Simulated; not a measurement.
# CH₃N (triplet): one geometry, many settings

What do other methods and options give for CH₃N (triplet) at this geometry, and how long do they take?

Program: an electronic-structure code, Gaussian basis. Level of theory: the settings change from run to run. These are calculated values, not measurements.

22 further runs of the same task are left out: 10 that didn't finish, 12 set aside as unsound or not needed. Runs told in other sessions of the task aren't counted.

## Step 1: What is computed

The geometry is a PBE0/def2-TZVP stationary point (not a proven minimum).

5 atoms, charge 0, spin multiplicity 3.

Atoms are counted from 1 here; the program's logs count them from 0.

Bond lengths: N1–C2 1.403 Å, C2–H3 1.101 Å, C2–H4 1.101 Å, C2–H5 1.101 Å. Angles: N1–C2–H3 110.9°, N1–C2–H4 110.9°, N1–C2–H5 110.9°, H3–C2–H4 108.0°, H3–C2–H5 108.0°, H4–C2–H5 108.0°.

## Step 2: BCCD on UHF/def2-SVP

in.yaml

```yaml
crystal:
  periodic: [false, false, false]
  atoms:
    - {symbol: N, position_ang: [-0.767330, 0.007230, 0.007201]}
    - {symbol: C, position_ang: [0.635942, -0.005992, -0.005968]}
    - {symbol: H, position_ang: [1.018747, -1.037854, -0.004565]}
    - {symbol: H, position_ang: [1.041604, 0.508718, 0.878222]}
    - {symbol: H, position_ang: [1.024810, 0.500066, -0.902610]}
basis:
  gaussian: {orbitals: def2-SVP}
magnetization: {spin_polarized: true, initial_magnetization: 2}
correlation: {method: bccd, electrons: outside_noble_gas, diis_vectors: 4}
accuracy: high
scf: {lower_state_search: full}
```

Started as:

```console
$ dft run in.yaml --threads 1 --pin off --events-out ev --progress --plain --max-ram 2393MiB
```

Log, shortened:

```text
Functional definition: HF
  name "HF"
  cite "Fock, Z. Phys. 61, 126 (1930) doi:10.1007/BF01340294"
  parent pbe
[...]
1007 factors; integrals over basis functions are off by at most 3.1e-9 eV
[...]
mean field -2555.95027134 eV, -93.9294399864 hartree, gradient 1.5e-8 eV, S^2 2.019884; 2 other end points of the search recorded, 0 dependent functions left out
2 core orbitals not correlated: weight in the atoms' cores, before any rotation towards them, 1.000 or more for the frozen orbitals, at most 0.000 for the correlated occupied ones
reference -2555.95027134 eV, -93.9294399864 hartree; 7, 5 occupied and 34, 36 virtual orbitals, 1007 factors
second order -6.60033298 eV of doubles, -0.00000000 eV of singles
cycle   1  -7.26592432 eV  change   -6.7e-1 eV  update   5.6e-2
[...]
cycle  22  -7.50977697 eV  change   5.4e-10 eV  update  7.1e-10
Total energy: -2563.46004831 eV, -94.2054191999 hartree
```

Run time: 2.6 s. Hardware: 1 thread of Intel Xeon at 2.60GHz, shared host.

From the report: ⟨S²⟩ of the determinant 2.020 (pure triplet: 2.00); correlation -7.5098 eV; largest double amplitude 0.03.

## Step 3: HF (ROHF)/cc-pVDZ

Edit in.yaml of step 2 so:

```diff
@@ -9,6 +9,6 @@
 basis:
-  gaussian: {orbitals: def2-SVP}
-magnetization: {spin_polarized: true, initial_magnetization: 2}
-correlation: {method: bccd, electrons: outside_noble_gas, diis_vectors: 4}
-accuracy: high
-scf: {lower_state_search: full}
+  gaussian: {orbitals: cc-pVDZ}
+magnetization: {spin_polarized: false, initial_magnetization: 2}
+hamiltonian: {xc: hf}
+scf: {lower_state_search: off}
+output: {forces: true, orbitals: {seedname: orbitals}}
```

Launched as before.

Log, shortened:

```text
Functional definition: HF
  name "HF"
  cite "Fock, Z. Phys. 61, 126 (1930) doi:10.1007/BF01340294"
  parent pbe
[...]
396 factors; integrals over basis functions are off by at most 9.2e-4 eV
[...]
mean field -2557.93846961 eV, -94.0025049253 hartree, gradient 1.9e-6 eV, S^2 2.000000; 0 other end points of the search recorded, 0 dependent functions left out
[...]
reference -2557.93846961 eV, -94.0025049253 hartree; 9, 7 occupied and 34, 36 virtual orbitals, 396 factors
Total energy: -2557.93846961 eV, -94.0025049253 hartree
Atom 0 at    -0.767330     0.007230     0.007201 Å, force    -1.025614     0.009664     0.009625 eV/Å
Atom 1 at     0.635942    -0.005992    -0.005968 Å, force     1.357109    -0.012801    -0.012736 eV/Å
Atom 2 at     1.018747    -1.037854    -0.004565 Å, force    -0.108978     0.163481     0.000233 eV/Å
Atom 3 at     1.041604     0.508718     0.878222 Å, force    -0.112585    -0.080855    -0.139228 eV/Å
Atom 4 at     1.024810     0.500066    -0.902610 Å, force    -0.109932    -0.079488     0.142105 eV/Å
Dipole moment:     0.409781    -0.003861    -0.003846 e Å
Checks for a lower state left out: stability, starts, cluster_reference, orbital_swaps, neighbouring_geometries, increment
```

Run time: 0.24 s. Hardware: 1 thread of Intel Xeon at 2.60GHz, shared host.

## Step 4: NEVPT2(8,5)/STO-3G

Edit in.yaml of step 3 so:

```diff
@@ -9,6 +9,5 @@
 basis:
-  gaussian: {orbitals: cc-pVDZ}
+  gaussian: {orbitals: STO-3G}
 magnetization: {spin_polarized: false, initial_magnetization: 2}
-hamiltonian: {xc: hf}
-scf: {lower_state_search: off}
-output: {forces: true, orbitals: {seedname: orbitals}}
+correlation: {method: sc_nevpt2, electrons: all, active_space: {window: {electrons: 8, orbitals: 5}, states: [{multiplicity: 3, weights: [0.5, 1]}], root: 0}}
+accuracy: high
```

Launched as before.

Log, shortened:

```text
Functional definition: HF
  name "HF"
  cite "Fock, Z. Phys. 61, 126 (1930) doi:10.1007/BF01340294"
  parent pbe
[...]
209 factors; integrals over basis functions are off by at most 1.0e-8 eV
[...]
mean field -2526.49037359 eV, -92.8468087127 hartree, gradient 7.3e-8 eV, S^2 2.000000; 0 other end points of the search recorded, 0 dependent functions left out
reference -2526.49037359 eV, -92.8468087127 hartree; 9, 7 occupied and 4, 6 virtual orbitals, 209 factors
state -2526.46537299 eV, -92.8458899578 hartree
state -2521.60168904 eV, -92.6671528694 hartree
state -2526.46537299 eV, -92.8458899578 hartree; corrected -2528.21862412 eV, -92.9103207483 hartree
state -2521.60168904 eV, -92.6671528694 hartree; corrected -2523.22972043 eV, -92.7269819193 hartree
WARN: 1 active orbitals are nearly empty or full. The corrections depend on them more than the energy does, and are more stable in an active space without them
Total energy: -2528.21862412 eV, -92.9103207483 hartree
```

Run time: 0.39 s. Hardware: 1 thread of Intel Xeon at 2.60GHz, shared host.

From the report: 25 determinants; active occupations (of the averaged states) 2.00, 2.00, 1.67, 1.33, 1.00. The report marks this result as in doubt.

## Step 5: BCCD on UHF/cc-pVDZ

in.yaml

```yaml
crystal:
  periodic: [false, false, false]
  atoms:
    - {symbol: N, position_ang: [-0.767330, 0.007230, 0.007201]}
    - {symbol: C, position_ang: [0.635942, -0.005992, -0.005968]}
    - {symbol: H, position_ang: [1.018747, -1.037854, -0.004565]}
    - {symbol: H, position_ang: [1.041604, 0.508718, 0.878222]}
    - {symbol: H, position_ang: [1.024810, 0.500066, -0.902610]}
basis:
  gaussian: {orbitals: cc-pVDZ}
magnetization: {spin_polarized: true, initial_magnetization: 2}
correlation: {method: bccd, electrons: all}
scf: {lower_state_search: light}
```

The command is unchanged.

Log, shortened:

```text
Functional definition: HF
  name "HF"
  cite "Fock, Z. Phys. 61, 126 (1930) doi:10.1007/BF01340294"
  parent pbe
[...]
396 factors; integrals over basis functions are off by at most 9.2e-4 eV
[...]
mean field -2558.17336052 eV, -94.0111370068 hartree, gradient 1.5e-6 eV, S^2 2.019655; 0 other end points of the search recorded, 0 dependent functions left out
reference -2558.17336052 eV, -94.0111370068 hartree; 9, 7 occupied and 34, 36 virtual orbitals, 396 factors
second order -6.74402097 eV of doubles, -0.00000000 eV of singles
cycle   1  -7.42230437 eV  change   -6.8e-1 eV  update   5.7e-2
[...]
cycle   9  -7.67161650 eV  change    2.7e-7 eV  update   1.7e-5
Total energy: -2565.84497702 eV, -94.2930637132 hartree
```

Wall time 1.1 s (1 thread of Intel Xeon at 2.60GHz, shared host).

From the report: ⟨S²⟩ of the determinant 2.020 (pure triplet: 2.00); correlation -7.6716 eV; largest double amplitude 0.04.

## Step 6: CCSD/6-31++G**

Edit in.yaml of step 5 so:

```diff
@@ -9,5 +9,7 @@
 basis:
-  gaussian: {orbitals: cc-pVDZ}
-magnetization: {spin_polarized: true, initial_magnetization: 2}
-correlation: {method: bccd, electrons: all}
+  gaussian: {orbitals: "6-31++G**"}
+magnetization: {spin_polarized: false, initial_magnetization: 2}
+hamiltonian: {xc: {name: PBE0}}
+correlation: {method: ccsd, electrons: valence}
+accuracy: high
 scf: {lower_state_search: light}
```

Launched as before.

Log, shortened:

```text
Functional definition: PBE0
  name "PBE0"
  cite "Adamo & Barone, J. Chem. Phys. 110, 6158 (1999) doi:10.1063/1.478522"
  cite "Perdew, Burke & Ernzerhof, Phys. Rev. Lett. 77, 3865 (1996) doi:10.1103/PhysRevLett.77.3865"
  parent pbe
[...]
1199 factors; integrals over basis functions are off by at most 3.5e-9 eV
[...]
mean field -2569.88299704 eV, -94.4414582120 hartree, gradient 2.2e-8 eV, S^2 2.000000; 0 other end points of the search recorded, 0 dependent functions left out
[...]
2 core orbitals not correlated: weight in the atoms' cores, before any rotation towards them, 1.000 or more for the frozen orbitals, at most 0.000 for the correlated occupied ones
reference -2557.61776580 eV, -93.9907192775 hartree; 7, 5 occupied and 47, 49 virtual orbitals, 1199 factors
second order -7.22020237 eV of doubles, -0.33314454 eV of singles
cycle   1  -7.93607845 eV  change   -3.8e-1 eV  update   5.9e-2
[...]
cycle  22  -8.19259494 eV  change   3.1e-10 eV  update  6.8e-10
Total energy: -2565.81036074 eV, -94.2917915885 hartree
```

Run time: 5.5 s. Hardware: 1 thread of Intel Xeon at 2.60GHz, shared host; peak memory 0.29 GiB.

From the report: correlation -8.1926 eV; T1 0.018; largest double amplitude 0.03. The orbitals are Kohn-Sham ones, so correlation energy and T1 don't compare with those on Hartree-Fock orbitals.

## Step 7: BCCD on ROHF/cc-pVDZ

Edit in.yaml of step 6 so:

```diff
@@ -9,7 +9,5 @@
 basis:
-  gaussian: {orbitals: "6-31++G**"}
+  gaussian: {orbitals: cc-pVDZ}
 magnetization: {spin_polarized: false, initial_magnetization: 2}
-hamiltonian: {xc: {name: PBE0}}
-correlation: {method: ccsd, electrons: valence}
-accuracy: high
-scf: {lower_state_search: light}
+correlation: {method: bccd, electrons: outside_noble_gas}
+scf: {lower_state_search: off}
```

Launched as before.

Log, shortened:

```text
Functional definition: HF
  name "HF"
  cite "Fock, Z. Phys. 61, 126 (1930) doi:10.1007/BF01340294"
  parent pbe
[...]
396 factors; integrals over basis functions are off by at most 9.2e-4 eV
[...]
mean field -2557.93846961 eV, -94.0025049253 hartree, gradient 1.9e-6 eV, S^2 2.000000; 0 other end points of the search recorded, 0 dependent functions left out
2 core orbitals not correlated: weight in the atoms' cores, before any rotation towards them, 1.000 or more for the frozen orbitals, at most 0.000 for the correlated occupied ones
reference -2557.93846961 eV, -94.0025049253 hartree; 7, 5 occupied and 34, 36 virtual orbitals, 396 factors
second order -6.71456818 eV of doubles, -0.13768283 eV of singles
cycle   1  -7.55354321 eV  change   -7.0e-1 eV  update   5.9e-2
[...]
cycle  10  -7.78936490 eV  change   -5.9e-6 eV  update   6.9e-6
Total energy: -2565.72783451 eV, -94.2887588056 hartree
Checks for a lower state left out: stability, starts, cluster_reference, orbital_swaps, neighbouring_geometries, increment
```

Run time: 0.9 s. Hardware: 1 thread of Intel Xeon at 2.60GHz, shared host.

From the report: correlation -7.7894 eV; largest double amplitude 0.04.

## Step 8: CCSD/STO-3G

Edit in.yaml of step 7 so:

```diff
@@ -9,5 +9,6 @@
 basis:
-  gaussian: {orbitals: cc-pVDZ}
+  gaussian: {orbitals: STO-3G, point_charges: [{charge: -1.00, position_ang: [4.938, -0.502, -0.203]}]}
 magnetization: {spin_polarized: false, initial_magnetization: 2}
-correlation: {method: bccd, electrons: outside_noble_gas}
-scf: {lower_state_search: off}
+hamiltonian: {xc: {name: r2SCAN}}
+correlation: {method: ccsd, electrons: valence, diis_vectors: 1}
+output: {forces: true}
```

The command is unchanged.

Log, shortened:

```text
Functional definition: r2SCAN
  name "r2SCAN"
  cite "Furness, Kaplan, Ning, Perdew & Sun, J. Phys. Chem. Lett. 11, 8208 (2020) doi:10.1021/acs.jpclett.0c02405"
  cite "Furness, Kaplan, Ning, Perdew & Sun, J. Phys. Chem. Lett. 11, 9248 (2020) doi:10.1021/acs.jpclett.0c03077"
  parent r2scan
[...]
176 factors; integrals over basis functions are off by at most 2.1e-5 eV
[...]
mean field -2539.40226779 eV, -93.3213120725 hartree, gradient 1.6e-6 eV, S^2 2.000000; 0 other end points of the search recorded, 0 dependent functions left out
[...]
2 core orbitals not correlated: weight in the atoms' cores, before any rotation towards them, 1.000 or more for the frozen orbitals, at most 0.000 for the correlated occupied ones
reference -2526.42740035 eV, -92.8444944889 hartree; 7, 5 occupied and 4, 6 virtual orbitals, 176 factors
second order -1.85831961 eV of doubles, -0.20961652 eV of singles
cycle   1  -2.49270494 eV  change   -4.2e-1 eV  update   4.8e-2
[...]
cycle  13  -2.73553910 eV  change   -9.3e-7 eV  update   2.5e-6
[...]
Total energy: -2529.16293945 eV, -92.9450236965 hartree
Atom 0 at    -0.767330     0.007230     0.007201 Å, force    -5.295335     0.058594     0.052571 eV/Å
Atom 1 at     0.635942    -0.005992    -0.005968 Å, force     4.142750    -0.042442    -0.039493 eV/Å
Atom 2 at     1.018747    -1.037854    -0.004565 Å, force     0.410930    -0.609545    -0.004941 eV/Å
Atom 3 at     1.041604     0.508718     0.878222 Å, force     0.399945     0.298959     0.525286 eV/Å
Atom 4 at     1.024810     0.500066    -0.902610 Å, force     0.397307     0.289262    -0.535770 eV/Å
Dipole moment:     0.366271    -0.009262    -0.005322 e Å
```

It took 1.5 s on 1 thread of Intel Xeon at 2.60GHz, shared host.

From the report: correlation -2.7355 eV; T1 0.020; largest double amplitude 0.05. The orbitals are Kohn-Sham ones, so correlation energy and T1 don't compare with those on Hartree-Fock orbitals.

## Step 9: MP2 on ROHF/cc-pVDZ

Edit in.yaml of step 8 so:

```diff
@@ -9,6 +9,6 @@
 basis:
-  gaussian: {orbitals: STO-3G, point_charges: [{charge: -1.00, position_ang: [4.938, -0.502, -0.203]}]}
+  gaussian: {orbitals: cc-pVDZ}
 magnetization: {spin_polarized: false, initial_magnetization: 2}
-hamiltonian: {xc: {name: r2SCAN}}
-correlation: {method: ccsd, electrons: valence, diis_vectors: 1}
+correlation: {method: mp2, electrons: outside_noble_gas}
+scf: {lower_state_search: off}
 output: {forces: true}
```

Launched as before.

Log, shortened:

```text
Functional definition: HF
  name "HF"
  cite "Fock, Z. Phys. 61, 126 (1930) doi:10.1007/BF01340294"
  parent pbe
[...]
396 factors; integrals over basis functions are off by at most 9.2e-4 eV
[...]
mean field -2557.93846961 eV, -94.0025049253 hartree, gradient 1.9e-6 eV, S^2 2.000000; 0 other end points of the search recorded, 0 dependent functions left out
2 core orbitals not correlated: weight in the atoms' cores, before any rotation towards them, 1.000 or more for the frozen orbitals, at most 0.000 for the correlated occupied ones
reference -2557.93846961 eV, -94.0025049253 hartree; 7, 5 occupied and 34, 36 virtual orbitals, 396 factors
second order -6.71456818 eV of doubles, -0.13768283 eV of singles
[...]
Total energy: -2564.79072062 eV, -94.2543205052 hartree
Atom 0 at    -0.767330     0.007230     0.007201 Å, force    -0.960815     0.009054     0.009017 eV/Å
Atom 1 at     0.635942    -0.005992    -0.005968 Å, force     0.736885    -0.006957    -0.006915 eV/Å
Atom 2 at     1.018747    -1.037854    -0.004565 Å, force     0.072533    -0.225451     0.000411 eV/Å
Atom 3 at     1.041604     0.508718     0.878222 Å, force     0.077534     0.112623     0.193391 eV/Å
Atom 4 at     1.024810     0.500066    -0.902610 Å, force     0.073863     0.110732    -0.195904 eV/Å
Dipole moment:     0.413721    -0.003898    -0.003883 e Å
Checks for a lower state left out: starts, cluster_reference, orbital_swaps, neighbouring_geometries, increment
```

Run time: 0.39 s. Hardware: 1 thread of Intel Xeon at 2.60GHz, shared host.

## Step 10: CCSD(T) on UHF/cc-pVDZ

Edit in.yaml of step 9 so:

```diff
@@ -10,5 +10,4 @@
   gaussian: {orbitals: cc-pVDZ}
-magnetization: {spin_polarized: false, initial_magnetization: 2}
-correlation: {method: mp2, electrons: outside_noble_gas}
-scf: {lower_state_search: off}
-output: {forces: true}
+magnetization: {spin_polarized: true, initial_magnetization: 2}
+correlation: {method: ccsd_t, electrons: valence}
+accuracy: high
```

Launched as before.

Log, shortened:

```text
Functional definition: HF
  name "HF"
  cite "Fock, Z. Phys. 61, 126 (1930) doi:10.1007/BF01340294"
  parent pbe
[...]
986 factors; integrals over basis functions are off by at most 3.5e-9 eV
[...]
mean field -2558.17338771 eV, -94.0111380062 hartree, gradient 1.7e-8 eV, S^2 2.019655; 0 other end points of the search recorded, 0 dependent functions left out
2 core orbitals not correlated: weight in the atoms' cores, before any rotation towards them, 1.000 or more for the frozen orbitals, at most 0.000 for the correlated occupied ones
reference -2558.17338771 eV, -94.0111380062 hartree; 7, 5 occupied and 34, 36 virtual orbitals, 986 factors
second order -6.61849652 eV of doubles, -0.00000000 eV of singles
cycle   1  -7.29052596 eV  change   -6.7e-1 eV  update   5.7e-2
[...]
cycle  21  -7.56662265 eV  change   6.4e-10 eV  update  6.3e-10
perturbative correction -0.17170015 eV, -0.0063098643 hartree
Total energy: -2565.91171052 eV, -94.2955161241 hartree
```

It took 2.2 s on 1 thread of Intel Xeon at 2.60GHz, shared host.

From the report: ⟨S²⟩ of the determinant 2.020 (pure triplet: 2.00); correlation -7.7383 eV; T1 0.014; largest double amplitude 0.04.

## Step 11: All runs side by side

Where basis and cores are those of an earlier UCCSDT(Q)/cc-pVDZ run (-2565.9403 eV), and the records show the same count of frozen orbitals and kind of state, the miss against it is given; a blank cell means that this couldn't be shown. † marks a result that the program doubts.

```csv
level,correlated,functions,energy (eV),from UCCSDT(Q) (meV),time
BCCD on UHF/def2-SVP,outside noble gas,43,-2563.4600,,2.6 s
HF (ROHF)/cc-pVDZ,,43,-2557.9385,8001.9,0.24 s
"NEVPT2(8,5)/STO-3G (lowest root of an average) †",all,13,-2528.2186,,0.39 s
BCCD on UHF/cc-pVDZ,all,43,-2565.8450,,1.1 s
CCSD/6-31++G** (on PBE0 orbitals),valence,56,-2565.8104,,5.5 s
BCCD on ROHF/cc-pVDZ,outside noble gas,43,-2565.7278,212.5,0.9 s
"CCSD/STO-3G (beside a point charge, on r2SCAN orbitals)",valence,13,-2529.1629,,1.5 s
MP2 on ROHF/cc-pVDZ,outside noble gas,43,-2564.7907,1149.6,0.39 s
CCSD(T) on UHF/cc-pVDZ,valence,43,-2565.9117,28.6,2.2 s
```

## Step 12: Summary of results

```
quantity                                     value
    runs                                         9
quickest                 HF (ROHF)/cc-pVDZ, 0.24 s
 slowest  CCSD/6-31++G** (on PBE0 orbitals), 5.5 s
```

Total energies in different bases, with other cores or another treatment of relativity can't be set against each other. CCSD/6-31++G** (on PBE0 orbitals) took 23 times as long as HF (ROHF)/cc-pVDZ; the jobs differ in more than the method. Among the correlated runs with a miss given, it spans +29 to +1150 meV. Hartree-Fock, CASSCF and CASCI lack dynamic correlation by design.
